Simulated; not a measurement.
**SiCl (quartet): correlated methods under varied settings at distance Si1–Cl2 = 2.305 Å**

What do other methods and options give for SiCl (quartet) at this geometry, and how long do they take?

The runs use an electronic-structure code, Gaussian basis; the settings change from run to run.

17 further runs of the same task are left out: 14 that didn't finish, 3 set aside as unsound or not needed.

**1. The geometry**

The geometry derives from a PBE0/def2-TZVP stationary point (not a proven minimum). One bond is set to the value named and the two fragments are kept rigid.

2 atoms, charge 0, spin multiplicity 4.

Atoms are counted from 1 here; the program's logs count them from 0.

Bond lengths: Si1–Cl2 2.305 Å.

**2. MRCISD+Q(relaxed)(7,5)/6-31G**

Contents of in.yaml:

```yaml
crystal:
  periodic: [false, false, false]
  atoms:
    - {symbol: Si, position_ang: [0.000000, 0.000000, 0.000000]}
    - {symbol: Cl, position_ang: [0.000000, 0.000000, 2.305000]}
basis:
  gaussian: {orbitals: 6-31G}
magnetization: {spin_polarized: false, initial_magnetization: 3}
correlation: {method: fic_mrcisd_q_relaxed, electrons: outside_noble_gas, active_space: {window: {electrons: 7, orbitals: 5}, states: [{multiplicity: 4, weights: [1, 0.5]}]}}
```

The run is started by

```bash
$ dft run in.yaml --threads 1 --pin off --events-out ev --progress --plain --max-ram 2393MiB
```

The program printed, shortened:

```text
Functional definition: HF
  name "HF"
  cite "Fock, Z. Phys. 61, 126 (1930) doi:10.1007/BF01340294"
  parent pbe
[...]
495 factors; integrals over basis functions are off by at most 5.8e-8 eV
[...]
mean field -20361.41646214 eV, -748.2682535198 hartree, gradient 7.3e-6 eV, S^2 3.750000; 5 other end points of the search recorded, 0 dependent functions left out
reference -20361.41646214 eV, -748.2682535198 hartree; 17, 14 occupied and 9, 12 virtual orbitals, 495 factors
state -20361.09585731 eV, -748.2564715096 hartree
state -20359.93512878 eV, -748.2138155230 hartree
contracted CI cycle   1: correlation 0.00000000 eV, 0.0000000000 hartree, residual 9.33e0 eV
contracted CI cycle   2: correlation -1.96505444 eV, -0.0722144187 hartree, residual 2.09e0 eV
contracted CI cycle   3: correlation -2.15083416 eV, -0.0790416975 hartree, residual 9.07e-1 eV
contracted CI cycle   4: correlation -2.18020296 eV, -0.0801209808 hartree, residual 3.13e-1 eV
contracted CI cycle   5: correlation -2.18404021 eV, -0.0802619972 hartree, residual 1.10e-1 eV
contracted CI cycle   6: correlation -2.18437934 eV, -0.0802744600 hartree, residual 3.97e-2 eV
contracted CI cycle   7: correlation -2.18442875 eV, -0.0802762758 hartree, residual 1.68e-2 eV
contracted CI cycle   8: correlation -2.18443714 eV, -0.0802765843 hartree, residual 6.00e-3 eV
contracted CI cycle   9: correlation -2.18443835 eV, -0.0802766288 hartree, residual 1.75e-3 eV
contracted CI cycle  10: correlation -2.18443847 eV, -0.0802766330 hartree, residual 7.06e-4 eV
state -20361.09585731 eV, -748.2564715096 hartree; corrected -20363.48023776 eV, -748.3440958751 hartree
contracted CI cycle   1: correlation 0.00000000 eV, 0.0000000000 hartree, residual 8.91e0 eV
contracted CI cycle   2: correlation -1.62639357 eV, -0.0597688611 hartree, residual 2.14e0 eV
contracted CI cycle   3: correlation -1.76558029 eV, -0.0648838789 hartree, residual 6.51e-1 eV
contracted CI cycle   4: correlation -1.77687921 eV, -0.0652991065 hartree, residual 2.26e-1 eV
contracted CI cycle   5: correlation -1.77860172 eV, -0.0653624076 hartree, residual 7.64e-2 eV
contracted CI cycle   6: correlation -1.77883431 eV, -0.0653709550 hartree, residual 3.17e-2 eV
contracted CI cycle   7: correlation -1.77890049 eV, -0.0653733874 hartree, residual 2.30e-2 eV
contracted CI cycle   8: correlation -1.77892692 eV, -0.0653743584 hartree, residual 9.97e-3 eV
contracted CI cycle   9: correlation -1.77892985 eV, -0.0653744661 hartree, residual 2.89e-3 eV
contracted CI cycle  10: correlation -1.77893011 eV, -0.0653744756 hartree, residual 8.98e-4 eV
state -20359.93512878 eV, -748.2138155230 hartree; corrected -20361.81045030 eV, -748.2827323176 hartree
Total energy: -20362.92364194 eV, -748.3236413559 hartree
```

Wall time 3.7 s (1 thread of Arm Neoverse N1, shared host).

From the report: 6 determinants; active occupations (of the averaged states) 2.00, 1.66, 1.34, 1.00, 1.00.

**3. CISDT/6-31G**

Contents of in.yaml:

```yaml
crystal:
  periodic: [false, false, false]
  atoms:
    - {symbol: Si, position_ang: [0.000000, 0.000000, 0.000000]}
    - {symbol: Cl, position_ang: [0.000000, 0.000000, 2.305000]}
basis:
  gaussian: {orbitals: 6-31G}
magnetization: {spin_polarized: false, initial_magnetization: 3}
correlation: {active_space: {ras: {orbitals: [4, 3, 9], electrons: 11, max_holes: 3, max_particles: 3}, fixed_orbitals: true}}
```

Launched as before.

The program printed:

```text
Functional definition: HF
  name "HF"
  cite "Fock, Z. Phys. 61, 126 (1930) doi:10.1007/BF01340294"
  parent pbe
  exchange = exact_x
  correlation = 0
280 factors; integrals over basis functions are off by at most 1.2e-4 eV
mean field evaluation 1: about -20360.5568 eV, gradient 7.1e0 eV
mean field evaluation 2: about -20360.5591 eV, gradient 7.1e0 eV
mean field evaluation 4: about -20361.2943 eV, gradient 1.8e0 eV
mean field evaluation 8: about -20361.4127 eV, gradient 3.0e-1 eV
mean field evaluation 16: about -20360.2240 eV, gradient 5.9e-2 eV
mean field evaluation 32: about -20360.2258 eV, gradient 2.3e-4 eV
mean field -20361.41618942 eV, -748.2682434977 hartree, gradient 6.3e-6 eV, S^2 3.750000; 5 other end points of the search recorded, 0 dependent functions left out
reference -20361.41618942 eV, -748.2682434977 hartree; 17, 14 occupied and 9, 12 virtual orbitals, 280 factors
state -20363.38267763 eV, -748.3405106065 hartree
Total energy: -20363.38267763 eV, -748.3405106065 hartree
```

Run time: 9.5 s. Hardware: 1 thread of Arm Neoverse N1, shared host.

From the report: 61,240 determinants.

**4. HF/6-31G**

Contents of in.yaml:

```yaml
crystal:
  periodic: [false, false, false]
  atoms:
    - {symbol: Si, position_ang: [0.000000, 0.000000, 0.000000]}
    - {symbol: Cl, position_ang: [0.000000, 0.000000, 2.305000]}
basis:
  gaussian: {orbitals: 6-31G}
magnetization: {spin_polarized: true, initial_magnetization: 3}
hamiltonian: {xc: hf}
accuracy: high
output: {forces: true, orbitals: {seedname: orbitals}}
```

Same command.

The program printed, shortened:

```text
Functional definition: HF
  name "HF"
  cite "Fock, Z. Phys. 61, 126 (1930) doi:10.1007/BF01340294"
  parent pbe
[...]
504 factors; integrals over basis functions are off by at most 3.8e-9 eV
[...]
mean field -20361.46855771 eV, -748.2701679968 hartree, gradient 2.9e-8 eV, S^2 3.761207; 0 other end points of the search recorded, 0 dependent functions left out
[...]
reference -20361.46855771 eV, -748.2701679968 hartree; 17, 14 occupied and 9, 12 virtual orbitals, 504 factors
Total energy: -20361.46855771 eV, -748.2701679968 hartree
Atom 0 at     0.000000     0.000000     0.000000 Å, force     0.000000    -0.000000     0.834329 eV/Å
Atom 1 at     0.000000     0.000000     2.305000 Å, force    -0.000000     0.000000    -0.834329 eV/Å
Dipole moment:    -0.000000    -0.000000    -0.679435 e Å
```

Wall time 1.1 s (1 thread of Arm Neoverse N1, shared host).

From the report: ⟨S²⟩ of the determinant 3.761 (pure quartet: 3.75).

**5. MRCISD+Q(5,4)/6-31G**

Contents of in.yaml:

```yaml
crystal:
  periodic: [false, false, false]
  atoms:
    - {symbol: Si, position_ang: [0.000000, 0.000000, 0.000000]}
    - {symbol: Cl, position_ang: [0.000000, 0.000000, 2.305000]}
basis:
  gaussian: {orbitals: 6-31G}
magnetization: {spin_polarized: false, initial_magnetization: 3}
correlation: {method: fic_mrcisd_q, electrons: outside_noble_gas, active_space: {window: {electrons: 5, orbitals: 4}, states: [{multiplicity: 4, weights: [1, 1, 1, 1]}], root: 3}}
scf: {lower_state_search: light}
```

Same command.

The program printed:

```text
Functional definition: HF
  name "HF"
  cite "Fock, Z. Phys. 61, 126 (1930) doi:10.1007/BF01340294"
  parent pbe
  exchange = exact_x
  correlation = 0
495 factors; integrals over basis functions are off by at most 5.8e-8 eV
mean field evaluation 1: about -20360.5567 eV, gradient 7.1e0 eV
mean field evaluation 2: about -20360.5593 eV, gradient 7.1e0 eV
mean field evaluation 4: about -20361.2946 eV, gradient 1.8e0 eV
mean field evaluation 8: about -20361.4130 eV, gradient 3.0e-1 eV
mean field evaluation 16: about -20360.2242 eV, gradient 5.9e-2 eV
mean field evaluation 32: about -20360.2261 eV, gradient 2.7e-4 eV
mean field -20361.41646214 eV, -748.2682535198 hartree, gradient 7.3e-6 eV, S^2 3.750000; 5 other end points of the search recorded, 0 dependent functions left out
reference -20361.41646214 eV, -748.2682535198 hartree; 17, 14 occupied and 9, 12 virtual orbitals, 495 factors
state -20360.07779114 eV, -748.2190582679 hartree
state -20359.99411791 eV, -748.2159833334 hartree
state -20354.36784087 eV, -748.0092214661 hartree
state -20354.20151665 eV, -748.0031091635 hartree
contracted CI cycle   1: correlation 0.00000000 eV, 0.0000000000 hartree, residual 8.57e0 eV
contracted CI cycle   2: correlation -1.53677170 eV, -0.0564753182 hartree, residual 1.87e0 eV
contracted CI cycle   3: correlation -1.64442448 eV, -0.0604314851 hartree, residual 5.71e-1 eV
contracted CI cycle   4: correlation -1.65411842 eV, -0.0607877308 hartree, residual 1.96e-1 eV
contracted CI cycle   5: correlation -1.65547943 eV, -0.0608377469 hartree, residual 6.67e-2 eV
contracted CI cycle   6: correlation -1.65570568 eV, -0.0608460615 hartree, residual 3.70e-2 eV
contracted CI cycle   7: correlation -1.65579417 eV, -0.0608493134 hartree, residual 2.75e-2 eV
contracted CI cycle   8: correlation -1.65582697 eV, -0.0608505186 hartree, residual 1.04e-2 eV
contracted CI cycle   9: correlation -1.65583026 eV, -0.0608506398 hartree, residual 3.04e-3 eV
contracted CI cycle  10: correlation -1.65583057 eV, -0.0608506511 hartree, residual 9.76e-4 eV
state -20360.07779114 eV, -748.2190582679 hartree; corrected -20361.81564685 eV, -748.2829232873 hartree
contracted CI cycle   1: correlation 0.00000000 eV, 0.0000000000 hartree, residual 1.06e1 eV
contracted CI cycle   2: correlation -2.97009020 eV, -0.1091488016 hartree, residual 2.38e0 eV
contracted CI cycle   3: correlation -3.17224226 eV, -0.1165777527 hartree, residual 7.74e-1 eV
contracted CI cycle   4: correlation -3.19209718 eV, -0.1173074075 hartree, residual 2.51e-1 eV
contracted CI cycle   5: correlation -3.19384402 eV, -0.1173716029 hartree, residual 7.65e-2 eV
contracted CI cycle   6: correlation -3.19401740 eV, -0.1173779744 hartree, residual 2.09e-2 eV
contracted CI cycle   7: correlation -3.19403363 eV, -0.1173785711 hartree, residual 8.04e-3 eV
contracted CI cycle   8: correlation -3.19403686 eV, -0.1173786895 hartree, residual 3.86e-3 eV
contracted CI cycle   9: correlation -3.19403744 eV, -0.1173787108 hartree, residual 1.25e-3 eV
contracted CI cycle  10: correlation -3.19403748 eV, -0.1173787125 hartree, residual 3.80e-4 eV
contracted CI cycle  11: correlation -3.19403749 eV, -0.1173787127 hartree, residual 1.08e-4 eV
state -20359.99411791 eV, -748.2159833334 hartree; corrected -20363.71061073 eV, -748.3525619254 hartree
contracted CI cycle   1: correlation 0.00000000 eV, 0.0000000000 hartree, residual 8.70e0 eV
contracted CI cycle   2: correlation -1.61826968 eV, -0.0594703140 hartree, residual 1.92e0 eV
contracted CI cycle   3: correlation -1.79949660 eV, -0.0661302803 hartree, residual 1.08e0 eV
contracted CI cycle   4: correlation -1.58541986 eV, -0.0582631054 hartree, residual 2.61e0 eV
contracted CI cycle   5: correlation -1.71152010 eV, -0.0628972036 hartree, residual 5.79e-1 eV
contracted CI cycle   6: correlation -1.72693807 eV, -0.0634638035 hartree, residual 3.33e-1 eV
contracted CI cycle   7: correlation -1.73298494 eV, -0.0636860217 hartree, residual 2.15e-1 eV
contracted CI cycle   8: correlation -1.73454487 eV, -0.0637433483 hartree, residual 7.89e-2 eV
contracted CI cycle   9: correlation -1.73575076 eV, -0.0637876637 hartree, residual 2.41e-1 eV
contracted CI cycle  10: correlation -1.73442993 eV, -0.0637391245 hartree, residual 5.69e-2 eV
contracted CI cycle  11: correlation -1.73453862 eV, -0.0637431187 hartree, residual 2.40e-2 eV
contracted CI cycle  12: correlation -1.73456787 eV, -0.0637441934 hartree, residual 1.57e-2 eV
contracted CI cycle  13: correlation -1.73458190 eV, -0.0637447091 hartree, residual 9.56e-3 eV
contracted CI cycle  14: correlation -1.73458888 eV, -0.0637449657 hartree, residual 1.01e-2 eV
contracted CI cycle  15: correlation -1.73457733 eV, -0.0637445411 hartree, residual 1.70e-2 eV
contracted CI cycle  16: correlation -1.73458514 eV, -0.0637448281 hartree, residual 6.25e-3 eV
contracted CI cycle  17: correlation -1.73458720 eV, -0.0637449040 hartree, residual 3.57e-3 eV
contracted CI cycle  18: correlation -1.73458762 eV, -0.0637449191 hartree, residual 1.27e-3 eV
state -20354.36784087 eV, -748.0092214661 hartree; corrected -20356.22453306 eV, -748.0774536453 hartree
contracted CI cycle   1: correlation 0.00000000 eV, 0.0000000000 hartree, residual 8.94e0 eV
contracted CI cycle   2: correlation -1.78703353 eV, -0.0656722709 hartree, residual 2.10e0 eV
contracted CI cycle   3: correlation -2.03787607 eV, -0.0748905643 hartree, residual 1.41e0 eV
contracted CI cycle   4: correlation -1.54207292 eV, -0.0566701346 hartree, residual 3.94e0 eV
contracted CI cycle   5: correlation -1.88952204 eV, -0.0694386543 hartree, residual 1.03e0 eV
contracted CI cycle   6: correlation -1.99344227 eV, -0.0732576521 hartree, residual 1.10e0 eV
contracted CI cycle   7: correlation -2.18595930 eV, -0.0803325226 hartree, residual 1.96e0 eV
contracted CI cycle   8: correlation -1.87765097 eV, -0.0690024003 hartree, residual 1.66e0 eV
contracted CI cycle   9: correlation -1.97781654 eV, -0.0726834171 hartree, residual 6.44e-1 eV
contracted CI cycle  10: correlation -2.06326669 eV, -0.0758236522 hartree, residual 1.84e0 eV
contracted CI cycle  11: correlation -1.94893093 eV, -0.0716218907 hartree, residual 6.73e-1 eV
contracted CI cycle  12: correlation -1.96724040 eV, -0.0722947514 hartree, residual 3.09e-1 eV
contracted CI cycle  13: correlation -1.97382974 eV, -0.0725369051 hartree, residual 2.28e-1 eV
contracted CI cycle  14: correlation -1.98269090 eV, -0.0728625466 hartree, residual 4.61e-1 eV
contracted CI cycle  15: correlation -1.97133541 eV, -0.0724452401 hartree, residual 2.81e-1 eV
contracted CI cycle  16: correlation -1.97454485 eV, -0.0725631850 hartree, residual 1.19e-1 eV
contracted CI cycle  17: correlation -1.97568633 eV, -0.0726051335 hartree, residual 1.28e-1 eV
contracted CI cycle  18: correlation -1.98770609 eV, -0.0730468514 hartree, residual 1.27e0 eV
contracted CI cycle  19: correlation -1.97452191 eV, -0.0725623420 hartree, residual 1.31e-1 eV
contracted CI cycle  20: correlation -1.97545225 eV, -0.0725965314 hartree, residual 8.13e-2 eV
contracted CI cycle  21: correlation -1.98280425 eV, -0.0728667121 hartree, residual 1.31e0 eV
contracted CI cycle  22: correlation -1.97495111 eV, -0.0725781147 hartree, residual 6.85e-2 eV
contracted CI cycle  23: correlation -1.97516481 eV, -0.0725859679 hartree, residual 3.72e-2 eV
contracted CI cycle  24: correlation -1.97529689 eV, -0.0725908220 hartree, residual 4.22e-2 eV
contracted CI cycle  25: correlation -1.97502426 eV, -0.0725808029 hartree, residual 8.84e-2 eV
contracted CI cycle  26: correlation -1.97520825 eV, -0.0725875645 hartree, residual 2.28e-2 eV
contracted CI cycle  27: correlation -1.97523372 eV, -0.0725885004 hartree, residual 1.28e-2 eV
contracted CI cycle  28: correlation -1.97525054 eV, -0.0725891184 hartree, residual 1.94e-2 eV
contracted CI cycle  29: correlation -1.97522219 eV, -0.0725880766 hartree, residual 1.90e-2 eV
contracted CI cycle  30: correlation -1.97523337 eV, -0.0725884875 hartree, residual 7.67e-3 eV
contracted CI cycle  31: correlation -1.97524240 eV, -0.0725888193 hartree, residual 1.69e-2 eV
contracted CI cycle  32: correlation -1.97522688 eV, -0.0725882488 hartree, residual 1.22e-2 eV
contracted CI cycle  33: correlation -1.97523163 eV, -0.0725884234 hartree, residual 4.54e-3 eV
contracted CI cycle  34: correlation -1.97523296 eV, -0.0725884723 hartree, residual 3.63e-3 eV
contracted CI cycle  35: correlation -1.97523037 eV, -0.0725883773 hartree, residual 9.17e-3 eV
contracted CI cycle  36: correlation -1.97523206 eV, -0.0725884394 hartree, residual 2.01e-3 eV
contracted CI cycle  37: correlation -1.97523230 eV, -0.0725884481 hartree, residual 1.44e-3 eV
contracted CI cycle  38: correlation -1.97523253 eV, -0.0725884566 hartree, residual 1.87e-3 eV
contracted CI cycle  39: correlation -1.97523205 eV, -0.0725884389 hartree, residual 3.64e-3 eV
contracted CI cycle  40: correlation -1.97523237 eV, -0.0725884506 hartree, residual 1.01e-3 eV
contracted CI cycle  41: correlation -1.97523243 eV, -0.0725884529 hartree, residual 7.82e-4 eV
contracted CI cycle  42: correlation -1.97523291 eV, -0.0725884707 hartree, residual 8.00e-3 eV
contracted CI cycle  43: correlation -1.97523237 eV, -0.0725884508 hartree, residual 7.69e-4 eV
contracted CI cycle  44: correlation -1.97523240 eV, -0.0725884519 hartree, residual 4.51e-4 eV
contracted CI cycle  45: correlation -1.97523252 eV, -0.0725884562 hartree, residual 3.48e-3 eV
contracted CI cycle  46: correlation -1.97523239 eV, -0.0725884514 hartree, residual 3.82e-4 eV
contracted CI cycle  47: correlation -1.97523239 eV, -0.0725884517 hartree, residual 1.67e-4 eV
state -20354.20151665 eV, -748.0031091635 hartree; corrected -20356.47032560 eV, -748.0864863545 hartree
Total energy: -20356.47032560 eV, -748.0864863545 hartree
```

Wall time 2.8 s (1 thread of Arm Neoverse N1, shared host).


[end of part 1 of 2]
